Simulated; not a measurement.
**C₄H₉Cl: single points with varied inputs**

Aim: run C₄H₉Cl under a spread of inputs, and see what each costs and gives.

Program: an electronic-structure code, Gaussian basis. Level of theory: the settings change from run to run. These are calculated values, not measurements.

**1. The molecule**

The geometry comes from an earlier relaxation with PBE0-D4 in a triple-zeta def2 set; it is a stationary point, not always the lowest conformer.

14 atoms, charge 0, spin multiplicity 1.

Atoms are counted from 1 here; the program's logs count them from 0.

Bond lengths: C1–C2 1.524 Å, C1–H6 1.094 Å, C1–H7 1.093 Å, C1–H8 1.092 Å, C2–C3 1.519 Å, C2–C4 1.517 Å, C2–H9 1.096 Å, C3–H10 1.092 Å, C3–H11 1.095 Å, C3–H12 1.091 Å, C4–Cl5 1.787 Å, C4–H13 1.090 Å, C4–H14 1.092 Å. Angles: C2–C1–H6 110.9°, C2–C1–H7 111.7°, C2–C1–H8 110.6°, H6–C1–H7 108.0°, H6–C1–H8 107.5°, H7–C1–H8 107.9°, C1–C2–C3 111.3°, C1–C2–C4 108.6°, C1–C2–H9 108.6°, C3–C2–C4 112.1°, C3–C2–H9 108.8°, C4–C2–H9 107.4°, C2–C3–H10 110.7°, C2–C3–H11 110.6°, C2–C3–H12 111.4°, H10–C3–H11 107.7°, H10–C3–H12 108.2°, H11–C3–H12 108.0° and more.

**2. wB97X/def2-TZVPP**

File in.yaml:

```yaml
crystal:
  periodic: [false, false, false]
  atoms:
    - {symbol: C, position_ang: [-0.573298, -0.593172, 1.230420]}
    - {symbol: C, position_ang: [0.103160, 0.315557, 0.211363]}
    - {symbol: C, position_ang: [1.371901, -0.317610, -0.334623]}
    - {symbol: C, position_ang: [-0.892761, 0.637308, -0.886496]}
    - {symbol: Cl, position_ang: [-0.283689, 1.857805, -2.040528]}
    - {symbol: H, position_ang: [-0.870623, -1.541429, 0.772001]}
    - {symbol: H, position_ang: [-1.466954, -0.129721, 1.655932]}
    - {symbol: H, position_ang: [0.108463, -0.824073, 2.051780]}
    - {symbol: H, position_ang: [0.364059, 1.259123, 0.704395]}
    - {symbol: H, position_ang: [2.082302, -0.516213, 0.470917]}
    - {symbol: H, position_ang: [1.147252, -1.270870, -0.823961]}
    - {symbol: H, position_ang: [1.857966, 0.330658, -1.065121]}
    - {symbol: H, position_ang: [-1.815494, 1.044675, -0.473577]}
    - {symbol: H, position_ang: [-1.132295, -0.252037, -1.472505]}
basis:
  gaussian: {orbitals: def2-TZVPP}
hamiltonian: {xc: {name: wB97X}}
output: {forces: true}
```

On the command line:

```
> dft run in.yaml --threads 4 --pin off --events-out ev --progress --plain --max-ram 10444MiB
```

Standard output, shortened:

```text
Functional definition: wB97X
  name "wB97X"
  cite "Chai & Head-Gordon, J. Chem. Phys. 128, 084106 (2008) doi:10.1063/1.2834918"
  cite "Becke, J. Chem. Phys. 107, 8554 (1997) doi:10.1063/1.475007"
[...]
  # The coefficients of nought are those of the uniform gas.
[...]
      + exact_x_lr(omega)
[...]
      + integral(e_c_pw_opposite_spin*poly(b97_u_opposite, 1, cos1, cos2, cos3, cos4))
1561 factors; their error is unknown
384 factors; integrals over basis functions are off by at most 1.2e-5 eV
[...]
mean field -16818.98212057 eV, -618.0861926155 hartree, gradient 6.8e-5 eV, S^2 0.000000; 0 other end points of the search recorded, 0 dependent functions left out
[...]
reference -16818.98208597 eV, -618.0861913439 hartree; 25, 25 occupied and 267, 267 virtual orbitals, 1561 factors
Total energy: -16818.98208597 eV, -618.0861913439 hartree
Atom 0 at    -0.573298    -0.593172     1.230420 Å, force    -0.037133    -0.070268     0.101912 eV/Å
Atom 1 at     0.103160     0.315557     0.211363 Å, force     0.016613     0.119767     0.083648 eV/Å
Atom 2 at     1.371901    -0.317610    -0.334623 Å, force     0.115692    -0.050773    -0.041862 eV/Å
Atom 3 at    -0.892761     0.637308    -0.886496 Å, force    -0.112287     0.036736    -0.118138 eV/Å
Atom 4 at    -0.283689     1.857805    -2.040528 Å, force    -0.010611    -0.011734     0.012621 eV/Å
Atom 5 at    -0.870623    -1.541429     0.772001 Å, force     0.011002     0.035308     0.012666 eV/Å
Atom 6 at    -1.466954    -0.129721     1.655932 Å, force     0.040641    -0.022511    -0.018329 eV/Å
Atom 7 at     0.108463    -0.824073     2.051780 Å, force    -0.034929     0.006584    -0.034396 eV/Å
Atom 8 at     0.364059     1.259123     0.704395 Å, force    -0.012363    -0.057445    -0.028977 eV/Å
Atom 9 at     2.082302    -0.516213     0.470917 Å, force    -0.029321     0.006521    -0.036371 eV/Å
Atom 10 at     1.147252    -1.270870    -0.823961 Å, force     0.004505     0.034586     0.017270 eV/Å
Atom 11 at     1.857966     0.330658    -1.065121 Å, force    -0.010886    -0.031925     0.031826 eV/Å
Atom 12 at    -1.815494     1.044675    -0.473577 Å, force     0.049388    -0.031462    -0.019345 eV/Å
Atom 13 at    -1.132295    -0.252037    -1.472505 Å, force     0.009687     0.036617     0.037475 eV/Å
Dipole moment:    -0.090802    -0.280725     0.317731 e Å
```

Run time: 15 s. Hardware: 4 threads of Intel Xeon at 2.70GHz, shared host; peak memory 1.2 GiB.

Largest force 0.167 eV/Å, dipole 2.08 D.

**3. r2SCAN/def2-mTZVP**

Set apart from the defaults: charge +1, multiplicity 2, high accuracy, the search for lower states set to light.

in.yaml: that of step 2 with these lines changed.

```diff
@@ -18,4 +18,8 @@
 basis:
-  gaussian: {orbitals: def2-TZVPP}
-hamiltonian: {xc: {name: wB97X}}
+  gaussian: {orbitals: def2-mTZVP}
+total_charge: 1
+magnetization: {spin_polarized: true, initial_magnetization: 1}
+hamiltonian: {xc: {name: r2SCAN}}
+accuracy: high
+scf: {lower_state_search: light}
 output: {forces: true}
```

Launched as before.

Standard output, shortened:

```text
Functional definition: r2SCAN
  name "r2SCAN"
  cite "Furness, Kaplan, Ning, Perdew & Sun, J. Phys. Chem. Lett. 11, 8208 (2020) doi:10.1021/acs.jpclett.0c02405"
  cite "Furness, Kaplan, Ning, Perdew & Sun, J. Phys. Chem. Lett. 11, 9248 (2020) doi:10.1021/acs.jpclett.0c03077"
  parent r2scan
[...]
2731 factors; integrals over basis functions are off by at most 1.5e-8 eV
[...]
mean field -16805.29134099 eV, -617.5830657458 hartree, gradient 2.9e-8 eV, S^2 0.752039; 10 other end points of the search recorded, 0 dependent functions left out
[...]
reference -16805.29134400 eV, -617.5830658564 hartree; 25, 24 occupied and 100, 101 virtual orbitals, 2731 factors
Total energy: -16805.29134400 eV, -617.5830658564 hartree
Atom 0 at    -0.573298    -0.593172     1.230420 Å, force    -0.676927     0.224714    -0.988479 eV/Å
[...]
Atom 4 at    -0.283689     1.857805    -2.040528 Å, force    -0.086585    -0.141733     0.155292 eV/Å
Atom 5 at    -0.870623    -1.541429     0.772001 Å, force     0.113865    -0.070459     0.106355 eV/Å
Atom 6 at    -1.466954    -0.129721     1.655932 Å, force     0.087587     0.004176     0.257093 eV/Å
Atom 7 at     0.108463    -0.824073     2.051780 Å, force     0.221332     0.060445     0.211361 eV/Å
Atom 8 at     0.364059     1.259123     0.704395 Å, force    -0.256952     0.194528    -0.052928 eV/Å
Atom 9 at     2.082302    -0.516213     0.470917 Å, force    -0.182336    -0.119363     0.272047 eV/Å
Atom 10 at     1.147252    -1.270870    -0.823961 Å, force     0.295473    -0.118890    -0.071322 eV/Å
Atom 11 at     1.857966     0.330658    -1.065121 Å, force    -0.016685     0.077432    -0.203619 eV/Å
Atom 12 at    -1.815494     1.044675    -0.473577 Å, force     0.117218     0.333640     0.356143 eV/Å
Atom 13 at    -1.132295    -0.252037    -1.472505 Å, force     0.254227    -0.053062    -0.032201 eV/Å
Dipole moment:    -0.159502    -0.111272     0.140345 e Å
```

Wall time 36 s (4 threads of Intel Xeon at 2.70GHz, shared host); peak memory 0.74 GiB.

Largest force 3.087 eV/Å, ⟨S²⟩ 0.752.

**4. wPBEh/cc-pVTZ-DK**

Set apart from the defaults: finite nuclei.

in.yaml: that of step 3 with these lines changed.

```diff
@@ -18,8 +18,4 @@
 basis:
-  gaussian: {orbitals: def2-mTZVP}
-total_charge: 1
-magnetization: {spin_polarized: true, initial_magnetization: 1}
-hamiltonian: {xc: {name: r2SCAN}}
-accuracy: high
-scf: {lower_state_search: light}
+  gaussian: {orbitals: cc-pVTZ-DK, nuclear_model: gaussian}
+hamiltonian: {xc: {name: wPBEh}}
 output: {forces: true}
```

The command is unchanged.

Standard output, shortened:

```text
Functional definition: wPBEh
  name "wPBEh"
  cite "Heyd, Scuseria & Ernzerhof, J. Chem. Phys. 118, 8207 (2003) doi:10.1063/1.1564060"
  cite "Krukau, Vydrov, Izmaylov & Scuseria, J. Chem. Phys. 125, 224106 (2006) doi:10.1063/1.2404663"
  cite "Heyd & Scuseria, J. Chem. Phys. 120, 7274 (2004) doi:10.1063/1.1668634"
  cite "Ernzerhof & Perdew, J. Chem. Phys. 109, 3313 (1998) doi:10.1063/1.476928"
  cite "Perdew, Burke & Ernzerhof, Phys. Rev. Lett. 77, 3865 (1996) doi:10.1103/PhysRevLett.77.3865"
  parent pbe
[...]
1542 factors; their error is unknown
116 factors; integrals over basis functions are off by at most 3.2e-7 eV
[...]
mean field -16851.78559607 eV, -619.2916981049 hartree, gradient 2.8e-5 eV, S^2 0.000000; 0 other end points of the search recorded, 0 dependent functions left out
[...]
Atom 4 at    -0.283689     1.857805    -2.040528 Å, force     0.038319     0.107581    -0.105668 eV/Å
Atom 5 at    -0.870623    -1.541429     0.772001 Å, force     0.007748     0.026410     0.018402 eV/Å
Atom 6 at    -1.466954    -0.129721     1.655932 Å, force     0.026208    -0.018760    -0.010546 eV/Å
Atom 7 at     0.108463    -0.824073     2.051780 Å, force    -0.023640     0.004610    -0.023919 eV/Å
Atom 8 at     0.364059     1.259123     0.704395 Å, force    -0.008389    -0.038259    -0.018858 eV/Å
Atom 9 at     2.082302    -0.516213     0.470917 Å, force    -0.019470     0.003610    -0.027229 eV/Å
Atom 10 at     1.147252    -1.270870    -0.823961 Å, force     0.010001     0.027191     0.014517 eV/Å
Atom 11 at     1.857966     0.330658    -1.065121 Å, force    -0.011000    -0.023296     0.021922 eV/Å
Atom 12 at    -1.815494     1.044675    -0.473577 Å, force     0.035705    -0.014847    -0.020519 eV/Å
Atom 13 at    -1.132295    -0.252037    -1.472505 Å, force     0.007893     0.035412     0.019760 eV/Å
Dipole moment:    -0.087813    -0.281679     0.316859 e Å
```

Run time: 8.5 s. Hardware: 4 threads of Intel Xeon at 2.70GHz, shared host; peak memory 1 GiB.

Largest force 0.168 eV/Å, dipole 2.08 D.

**5. CAM-B3LYP/cc-pVTZ-DK**

in.yaml: that of step 4 with these lines changed.

```diff
@@ -18,4 +18,4 @@
 basis:
-  gaussian: {orbitals: cc-pVTZ-DK, nuclear_model: gaussian}
-hamiltonian: {xc: {name: wPBEh}}
+  gaussian: {orbitals: cc-pVTZ-DK}
+hamiltonian: {xc: {name: CAM-B3LYP}}
 output: {forces: true}
```

Same command.

Standard output, shortened:

```text
Functional definition: CAM-B3LYP
  name "CAM-B3LYP"
  cite "Yanai, Tew & Handy, Chem. Phys. Lett. 393, 51 (2004) doi:10.1016/j.cplett.2004.06.011"
  cite "Iikura, Tsuneda, Yanai & Hirao, J. Chem. Phys. 115, 3540 (2001) doi:10.1063/1.1383587"
  cite "Becke, Phys. Rev. A 38, 3098 (1988) doi:10.1103/PhysRevA.38.3098"
  cite "Lee, Yang & Parr, Phys. Rev. B 37, 785 (1988) doi:10.1103/PhysRevB.37.785"
  cite "Vosko, Wilk & Nusair, Can. J. Phys. 58, 1200 (1980) doi:10.1139/p80-159"
[...]
  # Exact exchange under (alpha + beta erf(omega r))/r, Becke's under what is left of 1/r.
[...]
1490 factors; their error is unknown
389 factors; integrals over basis functions are off by at most 8.4e-6 eV
[...]
mean field -16858.23590698 eV, -619.5287426587 hartree, gradient 4.6e-5 eV, S^2 0.000000; 0 other end points of the search recorded, 0 dependent functions left out
[...]
Atom 4 at    -0.283689     1.857805    -2.040528 Å, force     0.064541     0.186041    -0.175955 eV/Å
Atom 5 at    -0.870623    -1.541429     0.772001 Å, force     0.023390     0.080638     0.043616 eV/Å
Atom 6 at    -1.466954    -0.129721     1.655932 Å, force     0.080132    -0.044210    -0.035563 eV/Å
Atom 7 at     0.108463    -0.824073     2.051780 Å, force    -0.067087     0.016660    -0.068616 eV/Å
Atom 8 at     0.364059     1.259123     0.704395 Å, force    -0.023895    -0.106759    -0.051149 eV/Å
Atom 9 at     2.082302    -0.516213     0.470917 Å, force    -0.059235     0.014946    -0.072963 eV/Å
Atom 10 at     1.147252    -1.270870    -0.823961 Å, force     0.023144     0.079845     0.041005 eV/Å
Atom 11 at     1.857966     0.330658    -1.065121 Å, force    -0.036404    -0.073738     0.076045 eV/Å
Atom 12 at    -1.815494     1.044675    -0.473577 Å, force     0.110723    -0.056114    -0.048189 eV/Å
Atom 13 at    -1.132295    -0.252037    -1.472505 Å, force     0.023691     0.101257     0.074677 eV/Å
Dipole moment:    -0.090384    -0.281586     0.315759 e Å
```

Wall time 8 s (4 threads of Intel Xeon at 2.70GHz, shared host); peak memory 1.1 GiB.

Largest force 0.307 eV/Å, dipole 2.08 D.

**6. B2PLYP/def2-TZVP**

This run has charge +1, multiplicity 2.

in.yaml: that of step 5 with these lines changed.

```diff
@@ -18,4 +18,6 @@
 basis:
-  gaussian: {orbitals: cc-pVTZ-DK}
-hamiltonian: {xc: {name: CAM-B3LYP}}
+  gaussian: {orbitals: def2-TZVP}
+total_charge: 1
+magnetization: {spin_polarized: true, initial_magnetization: 1}
+hamiltonian: {xc: {name: B2PLYP}}
 output: {forces: true}
```

Same command.

Standard output, shortened:

```text
Functional definition: B2PLYP
  name "B2PLYP"
  cite "Grimme, J. Chem. Phys. 124, 034108 (2006) doi:10.1063/1.2148954"
  cite "Becke, Phys. Rev. A 38, 3098 (1988) doi:10.1103/PhysRevA.38.3098"
  cite "Lee, Yang & Parr, Phys. Rev. B 37, 785 (1988) doi:10.1103/PhysRevB.37.785"
[...]
1456 factors; integrals over basis functions are off by at most 9.9e-4 eV
[...]
mean field -16793.76189140 eV, -617.1593662884 hartree, gradient 6.2e-8 eV, S^2 0.757074; 6 other end points of the search recorded, 0 dependent functions left out
9 core orbitals not correlated: weight in the atoms' cores, before any rotation towards them, 1.000 or more for the frozen orbitals, at most 0.000 for the correlated occupied ones
reference -16793.76205777 eV, -617.1593724022 hartree; 16, 15 occupied and 190, 191 virtual orbitals, 1456 factors
second order -27.91315088 eV of doubles, -0.00000000 eV of singles
[...]
Atom 4 at    -0.283689     1.857805    -2.040528 Å, force    -0.200932    -0.628905     0.706390 eV/Å
Atom 5 at    -0.870623    -1.541429     0.772001 Å, force     0.053564     0.075482     0.064235 eV/Å
Atom 6 at    -1.466954    -0.129721     1.655932 Å, force     0.105253    -0.080292     0.078360 eV/Å
Atom 7 at     0.108463    -0.824073     2.051780 Å, force     0.241357     0.236375    -0.102501 eV/Å
Atom 8 at     0.364059     1.259123     0.704395 Å, force    -0.155510    -0.029349    -0.089691 eV/Å
Atom 9 at     2.082302    -0.516213     0.470917 Å, force    -0.185846     0.046493     0.077135 eV/Å
Atom 10 at     1.147252    -1.270870    -0.823961 Å, force     0.108993     0.060227     0.038998 eV/Å
Atom 11 at     1.857966     0.330658    -1.065121 Å, force     0.085669    -0.086492     0.056658 eV/Å
Atom 12 at    -1.815494     1.044675    -0.473577 Å, force     0.223070     0.298561     0.234746 eV/Å
Atom 13 at    -1.132295    -0.252037    -1.472505 Å, force     0.397245    -0.044860    -0.088304 eV/Å
Dipole moment:    -0.245496     0.084953    -0.090063 e Å
```

Wall time 68 s (4 threads of Intel Xeon at 2.70GHz, shared host); peak memory 1.1 GiB.

Largest force 3.310 eV/Å, ⟨S²⟩ 0.757.

[end of part 1 of 2]
